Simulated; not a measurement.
# AlHO (singlet): one geometry, many settings at scale of all distances = 0.871, part 2 of 2

Gaussian basis; the settings change from run to run. Earlier steps stand in the parts before.

## Step 7: CISDT/6-31G

in.yaml reads:

```yaml
crystal:
  periodic: [false, false, false]
  atoms:
    - {symbol: Al, position_ang: [0.000000, 0.000000, 0.007378]}
    - {symbol: O, position_ang: [0.000000, 0.000000, -1.380776]}
    - {symbol: H, position_ang: [0.000000, 0.000000, 1.373398]}
basis:
  gaussian: {orbitals: 6-31G}
hamiltonian: {pseudopotentials: {relativity: scalar}}
correlation: {active_space: {ras: {orbitals: [5, 0, 13], electrons: 10, max_holes: 3, max_particles: 3}, fixed_orbitals: true}}
output: {forces: true}
```

Command:

```
dft run in.yaml --threads 1 --pin off --events-out ev --progress --plain --max-ram 2393MiB
```

The program printed:

```text
Functional definition: HF
  name "HF"
  cite "Fock, Z. Phys. 61, 126 (1930) doi:10.1007/BF01340294"
  parent pbe
  exchange = exact_x
  correlation = 0
250 factors; integrals over basis functions are off by at most 1.0e-4 eV
mean field evaluation 1: about -8636.1443 eV, gradient 5.3e1 eV
mean field evaluation 2: about -8636.1579 eV, gradient 5.3e1 eV
mean field evaluation 4: about -8642.5367 eV, gradient 2.9e0 eV
mean field evaluation 8: about -8642.5817 eV, gradient 1.5e-3 eV
mean field -8642.58166013 eV, -317.6090178573 hartree, gradient 1.2e-6 eV, S^2 0.000000; 0 other end points of the search recorded, 0 dependent functions left out
reference -8642.58166013 eV, -317.6090178573 hartree; 11, 11 occupied and 13, 13 virtual orbitals, 250 factors
state -8647.19916892 eV, -317.7787081756 hartree
the calculation of the forces begins
mean field evaluation 16: about -8642.5817 eV, gradient 1.2e-6 eV
Total energy: -8647.19916892 eV, -317.7787081756 hartree
Relativity: scalar
Atom 0 at     0.000000     0.000000     0.007378 Å, force     0.000000    -0.000000    16.394175 eV/Å
Atom 1 at     0.000000     0.000000    -1.380776 Å, force    -0.000000     0.000000   -21.190931 eV/Å
Atom 2 at     0.000000     0.000000     1.373398 Å, force    -0.000000     0.000000     4.796756 eV/Å
Dipole moment:     0.000000     0.000000     0.901444 e Å
```

Wall time 1.8 s (1 thread of Arm Neoverse N1, shared host).

From the report: 29,284 determinants.

## Step 8: NEVPT4(SD)(6,6)/6-31G

in.yaml reads:

```yaml
crystal:
  periodic: [false, false, false]
  atoms:
    - {symbol: Al, position_ang: [0.000000, 0.000000, 0.007378]}
    - {symbol: O, position_ang: [0.000000, 0.000000, -1.380776]}
    - {symbol: H, position_ang: [0.000000, 0.000000, 1.373398]}
basis:
  gaussian: {orbitals: 6-31G, fitting: {mean_field: def2-universal-jkfit}}
correlation: {method: fic_nevpt4_sd, electrons: valence, active_space: {window: {electrons: 6, orbitals: 6}}}
scf: {lower_state_search: off}
```

The command is unchanged.

The program printed:

```text
Functional definition: HF
  name "HF"
  cite "Fock, Z. Phys. 61, 126 (1930) doi:10.1007/BF01340294"
  parent pbe
  exchange = exact_x
  correlation = 0
these checks for a lower state are left out or cut short: stability, starts, cluster_reference, orbital_swaps, neighbouring_geometries, increment
223 factors; integrals over basis functions are off by at most 3.9e-2 eV
mean field evaluation 1: about -8624.0092 eV, gradient 5.3e1 eV
mean field evaluation 2: about -8621.7922 eV, gradient 6.5e1 eV
mean field evaluation 4: about -8630.4415 eV, gradient 6.3e-1 eV
mean field evaluation 8: about -8630.4455 eV, gradient 1.0e-6 eV
mean field -8630.44548756 eV, -317.1630217418 hartree, gradient 1.0e-6 eV, S^2 0.000000; 0 other end points of the search recorded, 0 dependent functions left out
reference -8630.44548756 eV, -317.1630217418 hartree; 11, 11 occupied and 13, 13 virtual orbitals, 223 factors
state -8633.44921234 eV, -317.2734065913 hartree
state -8633.44921234 eV, -317.2734065913 hartree; corrected -8635.27177348 eV, -317.3403844780 hartree
Total energy: -8635.27177348 eV, -317.3403844780 hartree
Checks for a lower state left out: stability, starts, cluster_reference, orbital_swaps, neighbouring_geometries, increment
```

Wall time 0.9 s (1 thread of Arm Neoverse N1, shared host).

From the report: 112 determinants; active occupations 1.97, 1.96, 1.96, 0.04, 0.04, 0.03.

## Step 9: MRCISD+Q(10,5)/6-31G

in.yaml reads:

```yaml
crystal:
  periodic: [false, false, false]
  atoms:
    - {symbol: Al, position_ang: [0.000000, 0.000000, 0.007378]}
    - {symbol: O, position_ang: [0.000000, 0.000000, -1.380776]}
    - {symbol: H, position_ang: [0.000000, 0.000000, 1.373398]}
basis:
  gaussian: {orbitals: 6-31G}
hamiltonian: {pseudopotentials: {relativity: scalar}}
correlation: {method: fic_mrcisd_q, electrons: all, active_space: {window: {electrons: 10, orbitals: 5}}}
```

The command is unchanged.

The program printed:

```text
Functional definition: HF
  name "HF"
  cite "Fock, Z. Phys. 61, 126 (1930) doi:10.1007/BF01340294"
  parent pbe
  exchange = exact_x
  correlation = 0
250 factors; integrals over basis functions are off by at most 1.0e-4 eV
mean field evaluation 1: about -8636.1443 eV, gradient 5.3e1 eV
mean field evaluation 2: about -8636.1579 eV, gradient 5.3e1 eV
mean field evaluation 4: about -8642.5367 eV, gradient 2.9e0 eV
mean field evaluation 8: about -8642.5817 eV, gradient 1.5e-3 eV
mean field -8642.58166013 eV, -317.6090178573 hartree, gradient 1.2e-6 eV, S^2 0.000000; 0 other end points of the search recorded, 0 dependent functions left out
reference -8642.58166013 eV, -317.6090178573 hartree; 11, 11 occupied and 13, 13 virtual orbitals, 250 factors
state -8642.58166013 eV, -317.6090178573 hartree
contracted CI cycle   1: correlation 0.00000000 eV, 0.0000000000 hartree, residual 2.03e1 eV
contracted CI cycle   2: correlation -4.24548892 eV, -0.1560188402 hartree, residual 3.72e0 eV
contracted CI cycle   3: correlation -4.52148229 eV, -0.1661614095 hartree, residual 1.64e0 eV
contracted CI cycle   4: correlation -4.56346543 eV, -0.1677042613 hartree, residual 5.07e-1 eV
contracted CI cycle   5: correlation -4.56819562 eV, -0.1678780924 hartree, residual 1.82e-1 eV
contracted CI cycle   6: correlation -4.56872614 eV, -0.1678975890 hartree, residual 4.82e-2 eV
contracted CI cycle   7: correlation -4.56876641 eV, -0.1678990689 hartree, residual 1.47e-2 eV
contracted CI cycle   8: correlation -4.56876867 eV, -0.1678991517 hartree, residual 4.23e-3 eV
contracted CI cycle   9: correlation -4.56876890 eV, -0.1678991603 hartree, residual 1.15e-3 eV
state -8642.58166013 eV, -317.6090178573 hartree; corrected -8647.51369625 eV, -317.7902668421 hartree
Total energy: -8647.51369625 eV, -317.7902668421 hartree
Relativity: scalar
```

Run time: 1.2 s. Hardware: 1 thread of Arm Neoverse N1, shared host.

From the report: 1 determinant; active occupations 2.00, 2.00, 2.00, 2.00, 2.00.

## Step 10: CCSDT(Q) on UHF/6-31G

in.yaml reads:

```yaml
crystal:
  periodic: [false, false, false]
  atoms:
    - {symbol: Al, position_ang: [0.000000, 0.000000, 0.007378]}
    - {symbol: O, position_ang: [0.000000, 0.000000, -1.380776]}
    - {symbol: H, position_ang: [0.000000, 0.000000, 1.373398]}
basis:
  gaussian: {orbitals: 6-31G}
magnetization: {spin_polarized: true, initial_magnetization: 0}
correlation: {method: ccsdt_q, electrons: valence}
accuracy: high
```

Same command.

The program printed:

```text
Functional definition: HF
  name "HF"
  cite "Fock, Z. Phys. 61, 126 (1930) doi:10.1007/BF01340294"
  parent pbe
  exchange = exact_x
  correlation = 0
469 factors; integrals over basis functions are off by at most 3.9e-9 eV
mean field evaluation 1: about -8624.0028 eV, gradient 3.7e1 eV
mean field evaluation 2: about -8624.0177 eV, gradient 3.7e1 eV
mean field evaluation 4: about -8630.4020 eV, gradient 2.1e0 eV
mean field evaluation 8: about -8630.4472 eV, gradient 1.1e-3 eV
mean field evaluation 16: about -8624.0028 eV, gradient 3.7e1 eV
mean field evaluation 32: about -8630.3729 eV, gradient 1.6e0 eV
mean field evaluation 64: about -8626.0779 eV, gradient 2.3e-1 eV
mean field evaluation 96: about -8624.5967 eV, gradient 4.3e0 eV
mean field -8630.44723100 eV, -317.1630858120 hartree, gradient 1.6e-8 eV, S^2 0.000000; 2 other end points of the search recorded, 0 dependent functions left out
6 core orbitals not correlated: weight in the atoms' cores, before any rotation towards them, 0.999 or more for the frozen orbitals, at most 0.001 for the correlated occupied ones
reference -8630.44723100 eV, -317.1630858120 hartree; 5, 5 occupied and 13, 13 virtual orbitals, 469 factors
second order -4.79889369 eV of doubles, -0.00000000 eV of singles
cycle   1  -4.37593882 eV  change    4.2e-1 eV  update   1.5e-1
cycle   2  -4.75009337 eV  change   -3.7e-1 eV  update   1.1e-1
cycle   3  -4.94647663 eV  change   -2.0e-1 eV  update   2.9e-2
cycle   4  -4.97138373 eV  change   -2.5e-2 eV  update   1.2e-2
cycle   5  -4.96576322 eV  change    5.6e-3 eV  update   4.9e-3
cycle   6  -4.96365927 eV  change    2.1e-3 eV  update   2.0e-3
cycle   7  -4.96431283 eV  change   -6.5e-4 eV  update   9.7e-4
cycle   8  -4.96492989 eV  change   -6.2e-4 eV  update   3.5e-4
cycle   9  -4.96480857 eV  change    1.2e-4 eV  update   1.9e-4
cycle  10  -4.96480207 eV  change    6.5e-6 eV  update   9.6e-5
cycle  11  -4.96484194 eV  change   -4.0e-5 eV  update   4.7e-5
cycle  12  -4.96479045 eV  change    5.1e-5 eV  update   2.5e-5
cycle  13  -4.96479137 eV  change   -9.1e-7 eV  update   7.8e-6
cycle  14  -4.96479304 eV  change   -1.7e-6 eV  update   3.9e-6
cycle  15  -4.96478808 eV  change    5.0e-6 eV  update   1.7e-6
cycle  16  -4.96478703 eV  change    1.1e-6 eV  update   7.2e-7
cycle  17  -4.96478714 eV  change   -1.2e-7 eV  update   3.6e-7
cycle  18  -4.96478703 eV  change    1.1e-7 eV  update   1.4e-7
cycle  19  -4.96478700 eV  change    2.7e-8 eV  update   7.8e-8
cycle  20  -4.96478708 eV  change   -7.8e-8 eV  update   4.3e-8
cycle  21  -4.96478706 eV  change    2.7e-8 eV  update   2.9e-8
cycle  22  -4.96478705 eV  change    1.0e-8 eV  update   1.7e-8
cycle  23  -4.96478705 eV  change   -1.9e-9 eV  update   8.6e-9
cycle  24  -4.96478705 eV  change   9.3e-10 eV  update   3.3e-9
cycle  25  -4.96478705 eV  change   6.0e-10 eV  update   1.3e-9
cycle  26  -4.96478705 eV  change   2.5e-10 eV  update  5.9e-10
perturbative correction -0.02755140 eV, -0.0010124953 hartree
Total energy: -8635.43956945 eV, -317.3465508660 hartree
```

Wall time 6 s (1 thread of Arm Neoverse N1, shared host).

From the report: ⟨S²⟩ of the determinant 0.000 (pure singlet: 0.00); correlation -4.9923 eV; T1 0.028; largest double amplitude 0.07.

## Step 11: All runs side by side

Where basis and cores are those of an earlier FCI/6-31G run (-8635.4301 eV), and the state is the same kind, the miss against it is given.

```csv
level,correlated,functions,energy (eV),from FCI (meV),time
CCSD on UHF/6-31G,all,24,-8635.3139,,1.1 s
CISDT/6-31G,outside noble gas,24,-8635.0610,369.1,2 s
BCCD(T) on RHF/6-31++G**,outside noble gas,48,-8639.8134,,0.78 s
CCSDT(Q)/B on RHF/STO-3G,valence,15,-8528.5480,,0.66 s
"CASSCF(14,8)/cc-pVDZ",,37,-8633.2267,,2.5 s
CISDT/6-31G (relativity set),outside noble gas,24,-8647.1992,,1.8 s
"NEVPT4(SD)(6,6)/6-31G",valence,24,-8635.2718,,0.9 s
"MRCISD+Q(10,5)/6-31G (relativity set)",all,24,-8647.5137,,1.2 s
CCSDT(Q) on UHF/6-31G,valence,24,-8635.4396,-9.5,6 s
```

## Step 12: Summary of results

What follows sums up all 2 parts.

```
quantity                             value
    runs                                 9
quickest  CCSDT(Q)/B on RHF/STO-3G, 0.66 s
 slowest        CCSDT(Q) on UHF/6-31G, 6 s
```

Total energies in different bases, with other cores or another treatment of relativity can't be set against each other. CCSDT(Q) on UHF/6-31G took 9 times as long as CCSDT(Q)/B on RHF/STO-3G; the jobs differ in more than the method. Among the correlated runs with a miss given, it spans -10 to +369 meV.
